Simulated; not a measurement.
# BH₃O (triplet): B3LYP, r2SCANh, wB97X-V over a scan of the distance B1–H4 along a hydrogen transfer, cc-pVDZ, part 2 of 3

Gaussian basis; cc-pVDZ, all electrons in the functionals.

### Step 15. r2SCANh, 1.453 Å

in.yaml

```yaml
crystal:
  periodic: [false, false, false]
  atoms:
    - {symbol: B, position_ang: [-1.504444, 0.000000, 0.000000]}
    - {symbol: H, position_ang: [-2.101178, 1.033571, 0.000000]}
    - {symbol: H, position_ang: [-2.101178, -1.033571, 0.000000]}
    - {symbol: H, position_ang: [-0.051444, 0.000000, 0.000000]}
    - {symbol: O, position_ang: [1.284556, 0.000000, 0.000000]}
basis:
  gaussian: {orbitals: cc-pVDZ}
magnetization: {spin_polarized: true, initial_magnetization: 2}
hamiltonian: {xc: {name: r2SCANh}}
```

Run with:

```
$ dft run in.yaml --threads 1 --pin off --events-out ev --progress --plain --max-ram 2393MiB
```

The program printed, cut to the lines that bear on the results:

```text
Functional definition: r2SCANh
  name "r2SCANh"
  cite "Bursch, Neugebauer, Ehlert & Grimme, J. Chem. Phys. 156, 134105 (2022) doi:10.1063/5.0086040"
  cite "Furness, Kaplan, Ning, Perdew & Sun, J. Phys. Chem. Lett. 11, 8208 (2020) doi:10.1021/acs.jpclett.0c02405"
  cite "Furness, Kaplan, Ning, Perdew & Sun, J. Phys. Chem. Lett. 11, 9248 (2020) doi:10.1021/acs.jpclett.0c03077"
  parent r2scan
[...]
463 factors; their error is unknown
[...]
mean field -2764.64621676 eV, -101.5988745214 hartree, gradient 2.7e-6 eV, S^2 2.014287; 1 other end points of the search recorded, 0 dependent functions left out
reference -2764.64622392 eV, -101.5988747844 hartree; 9, 7 occupied and 34, 36 virtual orbitals, 463 factors
Total energy: -2764.64622392 eV, -101.5988747844 hartree
```

It took 4.3 s on 1 thread of Arm Neoverse V1, shared host.

From the report: ⟨S²⟩ of the determinant 2.014 (pure triplet: 2.00).

From 1.194 Å: +0.160 eV.

### Step 16. r2SCANh, 1.539 Å

in.yaml

```yaml
crystal:
  periodic: [false, false, false]
  atoms:
    - {symbol: B, position_ang: [-1.507350, 0.000000, 0.000000]}
    - {symbol: H, position_ang: [-2.104083, 1.033571, 0.000000]}
    - {symbol: H, position_ang: [-2.104083, -1.033571, 0.000000]}
    - {symbol: H, position_ang: [0.031650, 0.000000, 0.000000]}
    - {symbol: O, position_ang: [1.281650, 0.000000, 0.000000]}
basis:
  gaussian: {orbitals: cc-pVDZ}
magnetization: {spin_polarized: true, initial_magnetization: 2}
hamiltonian: {xc: {name: r2SCANh}}
```

Launched as before.

The program printed, cut to the lines that bear on the results:

```text
Functional definition: r2SCANh
  name "r2SCANh"
  cite "Bursch, Neugebauer, Ehlert & Grimme, J. Chem. Phys. 156, 134105 (2022) doi:10.1063/5.0086040"
  cite "Furness, Kaplan, Ning, Perdew & Sun, J. Phys. Chem. Lett. 11, 8208 (2020) doi:10.1021/acs.jpclett.0c02405"
  cite "Furness, Kaplan, Ning, Perdew & Sun, J. Phys. Chem. Lett. 11, 9248 (2020) doi:10.1021/acs.jpclett.0c03077"
  parent r2scan
[...]
463 factors; their error is unknown
[...]
mean field -2764.63590690 eV, -101.5984956410 hartree, gradient 4.1e-6 eV, S^2 2.014767; 1 other end points of the search recorded, 0 dependent functions left out
reference -2764.63591409 eV, -101.5984959053 hartree; 9, 7 occupied and 34, 36 virtual orbitals, 463 factors
Total energy: -2764.63591409 eV, -101.5984959053 hartree
```

It took 4.1 s on 1 thread of Arm Neoverse V1, shared host.

From the report: ⟨S²⟩ of the determinant 2.015 (pure triplet: 2.00).

From 1.194 Å: +0.171 eV.

### Step 17. r2SCANh, 1.626 Å

in.yaml

```yaml
crystal:
  periodic: [false, false, false]
  atoms:
    - {symbol: B, position_ang: [-1.510289, 0.000000, 0.000000]}
    - {symbol: H, position_ang: [-2.107022, 1.033571, 0.000000]}
    - {symbol: H, position_ang: [-2.107022, -1.033571, 0.000000]}
    - {symbol: H, position_ang: [0.115711, 0.000000, 0.000000]}
    - {symbol: O, position_ang: [1.278711, 0.000000, 0.000000]}
basis:
  gaussian: {orbitals: cc-pVDZ}
magnetization: {spin_polarized: true, initial_magnetization: 2}
hamiltonian: {xc: {name: r2SCANh}}
```

The command is unchanged.

The program printed, cut to the lines that bear on the results:

```text
Functional definition: r2SCANh
  name "r2SCANh"
  cite "Bursch, Neugebauer, Ehlert & Grimme, J. Chem. Phys. 156, 134105 (2022) doi:10.1063/5.0086040"
  cite "Furness, Kaplan, Ning, Perdew & Sun, J. Phys. Chem. Lett. 11, 8208 (2020) doi:10.1021/acs.jpclett.0c02405"
  cite "Furness, Kaplan, Ning, Perdew & Sun, J. Phys. Chem. Lett. 11, 9248 (2020) doi:10.1021/acs.jpclett.0c03077"
  parent r2scan
[...]
463 factors; their error is unknown
[...]
mean field -2764.70465387 eV, -101.6010220455 hartree, gradient 3.9e-6 eV, S^2 2.012649; 1 other end points of the search recorded, 0 dependent functions left out
reference -2764.70466110 eV, -101.6010223114 hartree; 9, 7 occupied and 34, 36 virtual orbitals, 463 factors
Total energy: -2764.70466110 eV, -101.6010223114 hartree
```

It took 4 s on 1 thread of Arm Neoverse V1, shared host.

From the report: ⟨S²⟩ of the determinant 2.013 (pure triplet: 2.00).

From 1.194 Å: +0.102 eV.

### Step 18. r2SCANh, 1.712 Å

in.yaml

```yaml
crystal:
  periodic: [false, false, false]
  atoms:
    - {symbol: B, position_ang: [-1.513194, 0.000000, 0.000000]}
    - {symbol: H, position_ang: [-2.109928, 1.033571, 0.000000]}
    - {symbol: H, position_ang: [-2.109928, -1.033571, 0.000000]}
    - {symbol: H, position_ang: [0.198806, 0.000000, 0.000000]}
    - {symbol: O, position_ang: [1.275806, 0.000000, 0.000000]}
basis:
  gaussian: {orbitals: cc-pVDZ}
magnetization: {spin_polarized: true, initial_magnetization: 2}
hamiltonian: {xc: {name: r2SCANh}}
```

Same command.

The program printed, cut to the lines that bear on the results:

```text
Functional definition: r2SCANh
  name "r2SCANh"
  cite "Bursch, Neugebauer, Ehlert & Grimme, J. Chem. Phys. 156, 134105 (2022) doi:10.1063/5.0086040"
  cite "Furness, Kaplan, Ning, Perdew & Sun, J. Phys. Chem. Lett. 11, 8208 (2020) doi:10.1021/acs.jpclett.0c02405"
  cite "Furness, Kaplan, Ning, Perdew & Sun, J. Phys. Chem. Lett. 11, 9248 (2020) doi:10.1021/acs.jpclett.0c03077"
  parent r2scan
[...]
463 factors; their error is unknown
[...]
mean field -2764.80534759 eV, -101.6047224717 hartree, gradient 2.8e-6 eV, S^2 2.009579; 1 other end points of the search recorded, 0 dependent functions left out
reference -2764.80535487 eV, -101.6047227392 hartree; 9, 7 occupied and 34, 36 virtual orbitals, 463 factors
Total energy: -2764.80535487 eV, -101.6047227392 hartree
```

Wall time 7 s (1 thread of Arm Neoverse V1, shared host).

From the report: ⟨S²⟩ of the determinant 2.010 (pure triplet: 2.00).

From 1.194 Å: +0.001 eV.

### Step 19. r2SCANh, 1.799 Å

in.yaml

```yaml
crystal:
  periodic: [false, false, false]
  atoms:
    - {symbol: B, position_ang: [-1.516134, 0.000000, 0.000000]}
    - {symbol: H, position_ang: [-2.112867, 1.033571, 0.000000]}
    - {symbol: H, position_ang: [-2.112867, -1.033571, 0.000000]}
    - {symbol: H, position_ang: [0.282866, 0.000000, 0.000000]}
    - {symbol: O, position_ang: [1.272866, 0.000000, 0.000000]}
basis:
  gaussian: {orbitals: cc-pVDZ}
magnetization: {spin_polarized: true, initial_magnetization: 2}
hamiltonian: {xc: {name: r2SCANh}}
```

The command is unchanged.

The program printed, cut to the lines that bear on the results:

```text
Functional definition: r2SCANh
  name "r2SCANh"
  cite "Bursch, Neugebauer, Ehlert & Grimme, J. Chem. Phys. 156, 134105 (2022) doi:10.1063/5.0086040"
  cite "Furness, Kaplan, Ning, Perdew & Sun, J. Phys. Chem. Lett. 11, 8208 (2020) doi:10.1021/acs.jpclett.0c02405"
  cite "Furness, Kaplan, Ning, Perdew & Sun, J. Phys. Chem. Lett. 11, 9248 (2020) doi:10.1021/acs.jpclett.0c03077"
  parent r2scan
[...]
463 factors; their error is unknown
[...]
mean field -2764.82614180 eV, -101.6054866445 hartree, gradient 6.8e-6 eV, S^2 2.007223; 1 other end points of the search recorded, 0 dependent functions left out
reference -2764.82614911 eV, -101.6054869134 hartree; 9, 7 occupied and 34, 36 virtual orbitals, 463 factors
Total energy: -2764.82614911 eV, -101.6054869134 hartree
```

Wall time 5.5 s (1 thread of Arm Neoverse V1, shared host).

From the report: ⟨S²⟩ of the determinant 2.007 (pure triplet: 2.00).

From 1.194 Å: -0.019 eV.

### Step 20. wB97X-V, 1.110 Å

in.yaml

```yaml
crystal:
  periodic: [false, false, false]
  atoms:
    - {symbol: B, position_ang: [-1.492856, 0.000000, 0.000000]}
    - {symbol: H, position_ang: [-2.089589, 1.033571, 0.000000]}
    - {symbol: H, position_ang: [-2.089589, -1.033571, 0.000000]}
    - {symbol: H, position_ang: [-0.382856, 0.000000, 0.000000]}
    - {symbol: O, position_ang: [1.296144, 0.000000, 0.000000]}
basis:
  gaussian: {orbitals: cc-pVDZ}
magnetization: {spin_polarized: true, initial_magnetization: 2}
hamiltonian: {xc: {name: wB97X-V}}
```

The command is unchanged.

The program printed, cut to the lines that bear on the results:

```text
Functional definition: wB97X-V
  name "wB97X-V"
  cite "Mardirossian & Head-Gordon, Phys. Chem. Chem. Phys. 16, 9904 (2014) doi:10.1039/C3CP54374A"
  cite "Becke, J. Chem. Phys. 107, 8554 (1997) doi:10.1063/1.475007"
  cite "Vydrov & Van Voorhis, J. Chem. Phys. 133, 244103 (2010) doi:10.1063/1.3521275"
[...]
      + integral(e_c_pw_opposite_spin*poly(b97_u_opposite, cos0, cos1)) + vv10(b, c)
463 factors; their error is unknown
131 factors; integrals over basis functions are off by at most 3.8e-5 eV
[...]
mean field -2765.40997685 eV, -101.6269421870 hartree, gradient 4.5e-6 eV, S^2 2.003926; 2 other end points of the search recorded, 0 dependent functions left out
reference -2765.40997576 eV, -101.6269421471 hartree; 9, 7 occupied and 34, 36 virtual orbitals, 463 factors
Total energy: -2765.40997576 eV, -101.6269421471 hartree
```

Run time: 9.5 s. Hardware: 1 thread of Arm Neoverse V1, shared host.

From the report: ⟨S²⟩ of the determinant 2.004 (pure triplet: 2.00).

### Step 21. wB97X-V, 1.194 Å

in.yaml

```yaml
crystal:
  periodic: [false, false, false]
  atoms:
    - {symbol: B, position_ang: [-1.495676, 0.000000, 0.000000]}
    - {symbol: H, position_ang: [-2.092409, 1.033571, 0.000000]}
    - {symbol: H, position_ang: [-2.092409, -1.033571, 0.000000]}
    - {symbol: H, position_ang: [-0.302211, 0.000000, 0.000000]}
    - {symbol: O, position_ang: [1.293324, 0.000000, 0.000000]}
basis:
  gaussian: {orbitals: cc-pVDZ}
magnetization: {spin_polarized: true, initial_magnetization: 2}
hamiltonian: {xc: {name: wB97X-V}}
```

Launched as before.

The program printed, cut to the lines that bear on the results:

```text
Functional definition: wB97X-V
  name "wB97X-V"
  cite "Mardirossian & Head-Gordon, Phys. Chem. Chem. Phys. 16, 9904 (2014) doi:10.1039/C3CP54374A"
  cite "Becke, J. Chem. Phys. 107, 8554 (1997) doi:10.1063/1.475007"
  cite "Vydrov & Van Voorhis, J. Chem. Phys. 133, 244103 (2010) doi:10.1063/1.3521275"
[...]
      + integral(e_c_pw_opposite_spin*poly(b97_u_opposite, cos0, cos1)) + vv10(b, c)
463 factors; their error is unknown
131 factors; integrals over basis functions are off by at most 3.7e-5 eV
[...]
mean field -2765.52765090 eV, -101.6312666287 hartree, gradient 6.8e-6 eV, S^2 2.005092; 2 other end points of the search recorded, 0 dependent functions left out
reference -2765.52764981 eV, -101.6312665887 hartree; 9, 7 occupied and 34, 36 virtual orbitals, 463 factors
Total energy: -2765.52764981 eV, -101.6312665887 hartree
```

It took 9.5 s on 1 thread of Arm Neoverse V1, shared host.

From the report: ⟨S²⟩ of the determinant 2.005 (pure triplet: 2.00).

### Step 22. wB97X-V, 1.280 Å

in.yaml

```yaml
crystal:
  periodic: [false, false, false]
  atoms:
    - {symbol: B, position_ang: [-1.498599, 0.000000, 0.000000]}
    - {symbol: H, position_ang: [-2.095333, 1.033571, 0.000000]}
    - {symbol: H, position_ang: [-2.095333, -1.033571, 0.000000]}
    - {symbol: H, position_ang: [-0.218599, 0.000000, 0.000000]}
    - {symbol: O, position_ang: [1.290401, 0.000000, 0.000000]}
basis:
  gaussian: {orbitals: cc-pVDZ}
magnetization: {spin_polarized: true, initial_magnetization: 2}
hamiltonian: {xc: {name: wB97X-V}}
```

Same command.

The program printed:

```text
Functional definition: wB97X-V
  name "wB97X-V"
  cite "Mardirossian & Head-Gordon, Phys. Chem. Chem. Phys. 16, 9904 (2014) doi:10.1039/C3CP54374A"
  cite "Becke, J. Chem. Phys. 107, 8554 (1997) doi:10.1063/1.475007"
  cite "Vydrov & Van Voorhis, J. Chem. Phys. 133, 244103 (2010) doi:10.1063/1.3521275"
  parameter omega = 0.3/bohr
  parameter cx = 0.167
  parameter cx1 = 0.603
  parameter cx2 = 1.194
  parameter css0 = 0.556
  parameter css1 = -0.257
  parameter cos0 = 1.219
  parameter cos1 = -1.850
  parameter b = 6.0
  parameter c = 0.01
  exchange = spin_sum(e_x_unif_sr(omega)*poly(b97_u_x, 1 - cx, cx1, cx2)) + cx*exact_x_sr(omega) + exact_x_lr(omega)
  correlation = spin_sum(e_c_pw_same_spin*poly(b97_u_same, css0, css1))
      + integral(e_c_pw_opposite_spin*poly(b97_u_opposite, cos0, cos1)) + vv10(b, c)
463 factors; their error is unknown
131 factors; integrals over basis functions are off by at most 3.7e-5 eV
mean field evaluation 1: about -2764.4750 eV, gradient 1.2e1 eV
mean field evaluation 2: about -2765.0520 eV, gradient 9.9e0 eV
mean field evaluation 4: about -2765.4961 eV, gradient 5.0e-1 eV
mean field evaluation 8: about -2765.4871 eV, gradient 9.2e-2 eV
mean field evaluation 16: about -2765.4872 eV, gradient 5.7e-5 eV
mean field evaluation 32: about -2765.4871 eV, gradient 6.3e-3 eV
mean field -2765.48719011 eV, -101.6297797220 hartree, gradient 2.6e-6 eV, S^2 2.007190; 2 other end points of the search recorded, 0 dependent functions left out
reference -2765.48718902 eV, -101.6297796821 hartree; 9, 7 occupied and 34, 36 virtual orbitals, 463 factors
Total energy: -2765.48718902 eV, -101.6297796821 hartree
```

Run time: 11 s. Hardware: 1 thread of Arm Neoverse V1, shared host.

From the report: ⟨S²⟩ of the determinant 2.007 (pure triplet: 2.00).

From 1.194 Å: +0.040 eV.

### Step 23. wB97X-V, 1.366 Å

in.yaml

```yaml
crystal:
  periodic: [false, false, false]
  atoms:
    - {symbol: B, position_ang: [-1.501505, 0.000000, 0.000000]}
    - {symbol: H, position_ang: [-2.098238, 1.033571, 0.000000]}
    - {symbol: H, position_ang: [-2.098238, -1.033571, 0.000000]}
    - {symbol: H, position_ang: [-0.135505, 0.000000, 0.000000]}
    - {symbol: O, position_ang: [1.287495, 0.000000, 0.000000]}
basis:
  gaussian: {orbitals: cc-pVDZ}
magnetization: {spin_polarized: true, initial_magnetization: 2}
hamiltonian: {xc: {name: wB97X-V}}
```

Same command.

The program printed:

```text
Functional definition: wB97X-V
  name "wB97X-V"
  cite "Mardirossian & Head-Gordon, Phys. Chem. Chem. Phys. 16, 9904 (2014) doi:10.1039/C3CP54374A"
  cite "Becke, J. Chem. Phys. 107, 8554 (1997) doi:10.1063/1.475007"
  cite "Vydrov & Van Voorhis, J. Chem. Phys. 133, 244103 (2010) doi:10.1063/1.3521275"
  parameter omega = 0.3/bohr
  parameter cx = 0.167
  parameter cx1 = 0.603
  parameter cx2 = 1.194
  parameter css0 = 0.556
  parameter css1 = -0.257
  parameter cos0 = 1.219
  parameter cos1 = -1.850
  parameter b = 6.0
  parameter c = 0.01
  exchange = spin_sum(e_x_unif_sr(omega)*poly(b97_u_x, 1 - cx, cx1, cx2)) + cx*exact_x_sr(omega) + exact_x_lr(omega)
  correlation = spin_sum(e_c_pw_same_spin*poly(b97_u_same, css0, css1))
      + integral(e_c_pw_opposite_spin*poly(b97_u_opposite, cos0, cos1)) + vv10(b, c)
463 factors; their error is unknown
131 factors; integrals over basis functions are off by at most 3.7e-5 eV
mean field evaluation 1: about -2764.2679 eV, gradient 1.3e1 eV
mean field evaluation 2: about -2764.7901 eV, gradient 1.2e1 eV
mean field evaluation 4: about -2765.3835 eV, gradient 5.3e-1 eV
mean field evaluation 8: about -2765.3735 eV, gradient 1.1e-1 eV
mean field evaluation 16: about -2765.3737 eV, gradient 6.6e-5 eV
mean field evaluation 32: about -2765.3366 eV, gradient 3.3e0 eV
mean field -2765.37368857 eV, -101.6256086174 hartree, gradient 2.8e-6 eV, S^2 2.010307; 3 other end points of the search recorded, 0 dependent functions left out
reference -2765.37368750 eV, -101.6256085781 hartree; 9, 7 occupied and 34, 36 virtual orbitals, 463 factors
Total energy: -2765.37368750 eV, -101.6256085781 hartree
```

It took 10 s on 1 thread of Arm Neoverse V1, shared host.

From the report: ⟨S²⟩ of the determinant 2.010 (pure triplet: 2.00).

From 1.194 Å: +0.154 eV.

### Step 24. wB97X-V, 1.453 Å

in.yaml

```yaml
crystal:
  periodic: [false, false, false]
  atoms:
    - {symbol: B, position_ang: [-1.504444, 0.000000, 0.000000]}
    - {symbol: H, position_ang: [-2.101178, 1.033571, 0.000000]}
    - {symbol: H, position_ang: [-2.101178, -1.033571, 0.000000]}
    - {symbol: H, position_ang: [-0.051444, 0.000000, 0.000000]}
    - {symbol: O, position_ang: [1.284556, 0.000000, 0.000000]}
basis:
  gaussian: {orbitals: cc-pVDZ}
magnetization: {spin_polarized: true, initial_magnetization: 2}
hamiltonian: {xc: {name: wB97X-V}}
```

Same command.

The program printed:

```text
Functional definition: wB97X-V
  name "wB97X-V"
  cite "Mardirossian & Head-Gordon, Phys. Chem. Chem. Phys. 16, 9904 (2014) doi:10.1039/C3CP54374A"
  cite "Becke, J. Chem. Phys. 107, 8554 (1997) doi:10.1063/1.475007"
  cite "Vydrov & Van Voorhis, J. Chem. Phys. 133, 244103 (2010) doi:10.1063/1.3521275"
  parameter omega = 0.3/bohr
  parameter cx = 0.167
  parameter cx1 = 0.603
  parameter cx2 = 1.194
  parameter css0 = 0.556
  parameter css1 = -0.257
  parameter cos0 = 1.219
  parameter cos1 = -1.850
  parameter b = 6.0
  parameter c = 0.01
  exchange = spin_sum(e_x_unif_sr(omega)*poly(b97_u_x, 1 - cx, cx1, cx2)) + cx*exact_x_sr(omega) + exact_x_lr(omega)
  correlation = spin_sum(e_c_pw_same_spin*poly(b97_u_same, css0, css1))
      + integral(e_c_pw_opposite_spin*poly(b97_u_opposite, cos0, cos1)) + vv10(b, c)
463 factors; their error is unknown
131 factors; integrals over basis functions are off by at most 3.6e-5 eV
mean field evaluation 1: about -2764.1257 eV, gradient 1.4e1 eV
mean field evaluation 2: about -2764.5737 eV, gradient 1.3e1 eV
mean field evaluation 4: about -2765.2778 eV, gradient 5.0e-1 eV
mean field evaluation 8: about -2765.2651 eV, gradient 1.2e-1 eV
mean field evaluation 16: about -2765.2653 eV, gradient 7.5e-5 eV
mean field evaluation 32: about -2765.2651 eV, gradient 8.7e-4 eV
mean field -2765.26527003 eV, -101.6216243096 hartree, gradient 3.7e-6 eV, S^2 2.013536; 2 other end points of the search recorded, 0 dependent functions left out
reference -2765.26526900 eV, -101.6216242716 hartree; 9, 7 occupied and 34, 36 virtual orbitals, 463 factors
Total energy: -2765.26526900 eV, -101.6216242716 hartree
```

Run time: 20 s. Hardware: 1 thread of Arm Neoverse V1, shared host.

From the report: ⟨S²⟩ of the determinant 2.014 (pure triplet: 2.00).

From 1.194 Å: +0.262 eV.

### Step 25. wB97X-V, 1.539 Å

in.yaml

```yaml
crystal:
  periodic: [false, false, false]
  atoms:
    - {symbol: B, position_ang: [-1.507350, 0.000000, 0.000000]}
    - {symbol: H, position_ang: [-2.104083, 1.033571, 0.000000]}
    - {symbol: H, position_ang: [-2.104083, -1.033571, 0.000000]}
    - {symbol: H, position_ang: [0.031650, 0.000000, 0.000000]}
    - {symbol: O, position_ang: [1.281650, 0.000000, 0.000000]}
basis:
  gaussian: {orbitals: cc-pVDZ}
magnetization: {spin_polarized: true, initial_magnetization: 2}
hamiltonian: {xc: {name: wB97X-V}}
```

Launched as before.

The program printed:

```text
Functional definition: wB97X-V
  name "wB97X-V"
  cite "Mardirossian & Head-Gordon, Phys. Chem. Chem. Phys. 16, 9904 (2014) doi:10.1039/C3CP54374A"
  cite "Becke, J. Chem. Phys. 107, 8554 (1997) doi:10.1063/1.475007"
  cite "Vydrov & Van Voorhis, J. Chem. Phys. 133, 244103 (2010) doi:10.1063/1.3521275"
  parameter omega = 0.3/bohr
  parameter cx = 0.167
  parameter cx1 = 0.603
  parameter cx2 = 1.194
  parameter css0 = 0.556
  parameter css1 = -0.257
  parameter cos0 = 1.219
  parameter cos1 = -1.850
  parameter b = 6.0
  parameter c = 0.01
  exchange = spin_sum(e_x_unif_sr(omega)*poly(b97_u_x, 1 - cx, cx1, cx2)) + cx*exact_x_sr(omega) + exact_x_lr(omega)
  correlation = spin_sum(e_c_pw_same_spin*poly(b97_u_same, css0, css1))
      + integral(e_c_pw_opposite_spin*poly(b97_u_opposite, cos0, cos1)) + vv10(b, c)
463 factors; their error is unknown
131 factors; integrals over basis functions are off by at most 3.6e-5 eV
mean field evaluation 1: about -2764.0884 eV, gradient 1.4e1 eV
mean field evaluation 2: about -2764.5006 eV, gradient 1.3e1 eV
mean field evaluation 4: about -2765.2417 eV, gradient 4.2e-1 eV
mean field evaluation 8: about -2765.2260 eV, gradient 1.2e-1 eV
mean field evaluation 16: about -2765.2261 eV, gradient 8.7e-5 eV
mean field evaluation 32: about -2765.2261 eV, gradient 4.5e-4 eV
mean field -2765.22613092 eV, -101.6201859736 hartree, gradient 7.6e-6 eV, S^2 2.014380; 1 other end points of the search recorded, 0 dependent functions left out
reference -2765.22612995 eV, -101.6201859380 hartree; 9, 7 occupied and 34, 36 virtual orbitals, 463 factors
Total energy: -2765.22612995 eV, -101.6201859380 hartree
```

Wall time 28 s (1 thread of Arm Neoverse V1, shared host).

From the report: ⟨S²⟩ of the determinant 2.014 (pure triplet: 2.00).

From 1.194 Å: +0.302 eV.

(Continued in part 3 of 3.)
